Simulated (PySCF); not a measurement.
**C2H5NO2 (SMILES N/C(O)=C\O) at BHLYP/cc-pVDZ**

What is the vertical ionisation energy of C2H5NO2 at BHLYP/cc-pVDZ? 

The results are computed with PySCF 2.14.0.

2 further runs of the same task are left out: 2 set aside as unsound or not needed.

## (1) The structure to begin with

C2H5NO2 has 10 atoms, charge 0, and is taken as a singlet. SMILES: `N/C(O)=C\O`. The coordinates come from a PBE0-D4/def2-TZVP relaxation. This is one conformer, not always the lowest.

Bond lengths: N1–C2 1.405 Å, C2–O3 1.373 Å, C2–C4 1.332 Å, C4–O5 1.357 Å, N1–H6 1.014 Å, N1–H7 1.014 Å, O3–H8 0.962 Å, C4–H9 1.083 Å, O5–H10 0.970 Å. Some angles: N1–C2–O3 115.0°, N1–C2–C4 119.5°, O3–C2–C4 125.5°, C2–C4–O5 123.1°, C2–N1–H6 111.4°, C2–N1–H7 111.4°, C2–O3–H8 109.4°, C2–C4–H9 123.4°, O5–C4–H9 113.5°, C4–O5–H10 105.2°.

## (2) A single-point energy at BHLYP/cc-pVDZ

Input file input.xyz:

```xyz
10
C2H5NO2
N      0.626700     1.158600     0.097800
C      0.030700    -0.020300    -0.380800
O      0.058900    -0.172600    -1.744700
C     -0.503100    -0.882600     0.482800
O     -0.503500    -0.683100     1.824900
H      0.167300     1.983300    -0.272900
H      1.606000     1.210300    -0.160600
H     -0.366300    -1.002700    -1.981800
H     -0.978200    -1.809000     0.183000
H     -0.055400     0.166900     1.955000
```

Input file run.py:

```python
from pyscf import gto, dft

mol = gto.M(
    atom='input.xyz',
    spin=0,
    charge=0,
    basis='cc-pvdz',
    verbose=3,
    max_memory=1860,
)

ks = dft.RKS(mol, xc='bhandhlyp')
ks.conv_tol = 1e-10
ks.grids.level = 5
ks.kernel()
if not ks.converged:
    ks = ks.newton().run(ks.mo_coeff, ks.mo_occ)

etot = ks.e_tot
print('E(%s) = %.9f' % ('BHLYP', etot))
```

Launch:

```console
$ OMP_NUM_THREADS=1 python run.py
```

What it wrote:

```text
converged SCF energy = -284.246317354793
E(BHLYP) = -284.246317355
```

Wall time 27 s (1 thread of Arm Neoverse V1, shared host); peak memory 0.48 GiB.

## (3) The doublet cation

Input file input.py:

```python
from pyscf import gto, dft

system = gto.M(
    atom='''
N      1.184291     2.189437     0.184815
C      0.058015    -0.038361    -0.719608
O      0.111305    -0.326167    -3.297005
C     -0.950721    -1.667872     0.912360
O     -0.951477    -1.290872     3.448561
H      0.316151     3.747894    -0.515706
H      3.034900     2.287136    -0.303490
H     -0.692207    -1.894828    -3.745059
H     -1.848530    -3.418515     0.345820
H     -0.104691     0.315395     3.694415
''',
    unit='bohr',
    spin=1,
    basis='cc-pvdz',
    max_memory=1860,
    charge=1,
    verbose=4,
)

myscf = dft.UKS(system, xc='bhandhlyp')
myscf.conv_tol = 1e-10
myscf.grids.level = 5
myscf.kernel()
if not myscf.converged:
    myscf = myscf.newton().run(myscf.mo_coeff, myscf.mo_occ)

e_tot = myscf.e_tot
print('E = %.10f Eh' % e_tot)
```

Launch:

```console
$ OMP_NUM_THREADS=1 python input.py
```

What it wrote:

```text
PySCF version 2.14.0

[INPUT] num. atoms = 10
[INPUT] num. electrons = 39
[INPUT] charge = 1
[INPUT] spin (= nelec alpha-beta = 2S) = 1
[INPUT] symmetry False subgroup None
[INPUT] Mole.unit = bohr
[INPUT] Symbol           X                Y                Z      unit          X                Y                Z       unit  Magmom
[INPUT]  1 N      0.626699808298   1.158600165145   0.097799886236 AA    1.184291000000   2.189437000000   0.184815000000 Bohr   0.0
[INPUT]  2 C      0.030700215892  -0.020299766988  -0.380800154396 AA    0.058015000000  -0.038361000000  -0.719608000000 Bohr   0.0
[INPUT]  3 O      0.058900069461  -0.172600143354  -1.744699910289 AA    0.111305000000  -0.326167000000  -3.297005000000 Bohr   0.0
[INPUT]  4 C     -0.503099887143  -0.882599853132   0.482800120155 AA   -0.950721000000  -1.667872000000   0.912360000000 Bohr   0.0
[INPUT]  5 O     -0.503499945115  -0.683100044615   1.824899891667 AA   -0.951477000000  -1.290872000000   3.448561000000 Bohr   0.0
[INPUT]  6 H      0.167299904410   1.983300093744  -0.272899862735 AA    0.316151000000   3.747894000000  -0.515706000000 Bohr   0.0
[INPUT]  7 H      1.605999917421   1.210300249475  -0.160599991742 AA    3.034900000000   2.287136000000  -0.303490000000 Bohr   0.0
[INPUT]  8 H     -0.366300169639  -1.002699796213  -1.981799876351 AA   -0.692207000000  -1.894828000000  -3.745059000000 Bohr   0.0
[INPUT]  9 H     -0.978199949702  -1.809000233188   0.183000063080 AA   -1.848530000000  -3.418515000000   0.345820000000 Bohr   0.0
[INPUT] 10 H     -0.055400091388   0.166899846438   1.955000225681 AA   -0.104691000000   0.315395000000   3.694415000000 Bohr   0.0

nuclear repulsion = 179.72298461218
number of shells = 40
number of NR pGTOs = 165
number of NR cGTOs = 95
basis = cc-pvdz
ecp = {}

******** <class 'pyscf.dft.uks.UKS'> ********
method = UKS
initial guess = minao
damping factor = 0
level_shift factor = 0
DIIS = <class 'pyscf.scf.diis.CDIIS'>
diis_start_cycle = 1
diis_space = 8
diis_damp = 0
SCF conv_tol = 1e-10
SCF conv_tol_grad = None
SCF max_cycles = 50
direct_scf = True
direct_scf_tol = 1e-13
number electrons alpha = 20  beta = 19
XC library pyscf.dft.libxc version 7.0.0
    S. Lehtola, C. Steigemann, M. J.T. Oliveira, and M. A.L. Marques.,  SoftwareX 7, 1–5 (2018)
XC functionals = bhandhlyp
    Defined through Gaussian implementation.
radial grids:
    Treutler-Ahlrichs [JCP 102, 346 (1995); DOI:10.1063/1.469408] (M4) radial grids

becke partition: Becke, JCP 88, 2547 (1988); DOI:10.1063/1.454033
pruning grids: <function nwchem_prune>
grids dens level: 5
symmetrized grids: False
atomic radii adjust function: <function treutler_atomic_radii_adjust>
small_rho_cutoff = 0
Set gradient conv threshold to 1e-05
tot grids = 331728
init E= -285.089438886115
[... the frontier-level lines of each cycle are left out ...]


cycle= 1 E= -283.819036505949  delta_E= 1.27  |g|= 0.562  |ddm|= 2.11
cycle= 2 E= -283.726103038813  delta_E= 0.0929  |g|= 0.769  |ddm|= 0.913
cycle= 3 E= -283.954879580638  delta_E= -0.229  |g|= 0.0571  |ddm|= 0.543
cycle= 4 E= -283.956115444971  delta_E= -0.00124  |g|= 0.0284  |ddm|= 0.0534
cycle= 5 E= -283.956470322262  delta_E= -0.000355  |g|= 0.00779  |ddm|= 0.0246
cycle= 6 E= -283.956524681486  delta_E= -5.44e-05  |g|= 0.00447  |ddm|= 0.00961
cycle= 7 E= -283.95654306561  delta_E= -1.84e-05  |g|= 0.00254  |ddm|= 0.0059
cycle= 8 E= -283.956553731757  delta_E= -1.07e-05  |g|= 0.00114  |ddm|= 0.00566
cycle= 9 E= -283.956555458384  delta_E= -1.73e-06  |g|= 0.000425  |ddm|= 0.00235
cycle= 10 E= -283.956555742065  delta_E= -2.84e-07  |g|= 0.000152  |ddm|= 0.00101
cycle= 11 E= -283.956555779873  delta_E= -3.78e-08  |g|= 6.97e-05  |ddm|= 0.000381
cycle= 12 E= -283.956555784887  delta_E= -5.01e-09  |g|= 4.97e-05  |ddm|= 0.000106
cycle= 13 E= -283.956555788882  delta_E= -4e-09  |g|= 2.18e-05  |ddm|= 0.000149
cycle= 14 E= -283.956555789384  delta_E= -5.02e-10  |g|= 9.44e-06  |ddm|= 4.53e-05
cycle= 15 E= -283.956555789504  delta_E= -1.19e-10  |g|= 4.51e-06  |ddm|= 2.91e-05
cycle= 16 E= -283.956555789511  delta_E= -7.11e-12  |g|= 1.83e-06  |ddm|= 5.34e-06
Extra cycle  E= -283.956555789513  delta_E= -2.27e-12  |g|= 1.63e-06  |ddm|= 2.87e-06
converged SCF energy = -283.956555789513  <S^2> = 0.75793223  2S+1 = 2.0079166
E = -283.9565557895 Eh
```

It took 64 s on 1 thread of Arm Neoverse V1, shared host; peak memory 0.51 GiB.

## (4) What came out

At BHLYP/cc-pVDZ:

| quantity | value |
| --- | --- |
| singlet C2H5NO2: total energy | -284.24632 Eh |
| singlet C2H5NO2: dipole moment | 1.58 D |
| singlet C2H5NO2: HOMO energy | -6.59 eV |
| singlet C2H5NO2: LUMO energy | 2.41 eV |
| singlet C2H5NO2: HOMO–LUMO gap | 9.00 eV |
| doublet cation: total energy | -283.95656 Eh |
| doublet cation: HOMO energy (highest over α and β) | -14.99 eV |
| doublet cation: LUMO energy (lowest over α and β) | -9.19 eV |
| doublet cation: ⟨S²⟩ | 0.758 |
| vertical ionisation energy (to the doublet cation) | 7.885 eV |

What this shows: Removing an electron at fixed nuclei costs 7.88 eV (761 kJ/mol). −ε(HOMO) before ionisation, 6.59 eV, is 1.29 eV below this ionisation energy. Mulliken charges (singlet C2H5NO2) run from -0.24 on O3 to +0.15 on H8; they depend strongly on the basis. Mulliken charges (doublet cation) run from -0.19 on N1 to +0.28 on C4.
